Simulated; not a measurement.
In DFT-PBE with PAW potentials, Os in the hcp (Mg type) structure (P6_3/mmc) relaxes to a = 2.754 Å, c = 4.347 Å. Os has 12 nearest neighbours from 2.69 Å (anticuboctahedral).

Electronic character: metallic (no gap). Gap from PBE with spin–orbit coupling: none (metallic).

An equation-of-state fit gives a bulk modulus of 397 GPa.

Measured, for comparison: V (Å³/atom) 13.85 [static lattice; 0 K; as given in K. Lejaeghere, V. Van Speybroeck, G. Van Oost et al., Critical reviews in solid state and materials sciences (2013), arXiv:1204.2733] against 14.28; B₀ (GPa) 425 [static lattice; 0 K; as given in Vázquez-Parga, Fernández-Martínez, Viñes, J. Chem. Theory Comput. (2023), doi:10.1021/acs.jctc.3c00612] against 397. The calculation is for a static lattice.

The PBE relaxation kept the symmetry of its start. The run is not spin-polarised. Axis ratios of metals converge slowly with the k-mesh, so a and c are less sure than the volume. Scalar-relativistic: spin–orbit coupling is off unless named, which matters more the heavier the elements.

Potentials: the earlier of the program's two PAW sets.
